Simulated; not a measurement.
1T (CdI2-type) ZrS2 was calculated with LDA (PAW).

Numerical settings: plane-wave cutoff 500 eV, 12×12×6 k mesh (along the axes of the cell as run), gaussian smearing 0.02 eV, scalar-relativistic PAW data made under PBE.

Cell (relaxed at this level):

```cif
data_S2Zr
_chemical_formula_sum 'Zr1 S2'
_space_group_name_H-M_alt 'P 1'
_space_group_IT_number 1
_cell_length_a 3.59520
_cell_length_b 3.59520
_cell_length_c 5.65355
_cell_angle_alpha 90.000
_cell_angle_beta 90.000
_cell_angle_gamma 120.000
loop_
_space_group_symop_operation_xyz
  'x, y, z'
loop_
_atom_site_label
_atom_site_type_symbol
_atom_site_fract_x
_atom_site_fract_y
_atom_site_fract_z
_atom_site_occupancy
Zr1 Zr 0.00000 0.00000 0.00000 1
S1 S 0.33333 0.66667 0.25678 1
S2 S 0.66667 0.33333 0.74322 1
```

### Question
Predict the band gap.

### Answer

band gap: 0.47 eV (on the SCF k mesh)

Measured, for comparison: band gap 1.7 eV (temperature not stated, no zero-point or thermal correction, fundamental, indirect, our sources range from 1.68 to 1.78; as tabulated in Rybak et al. (2022), arXiv:2210.12074).

Spin–orbit coupling is not included.

It cost very roughly 40 core-seconds of CPU time.
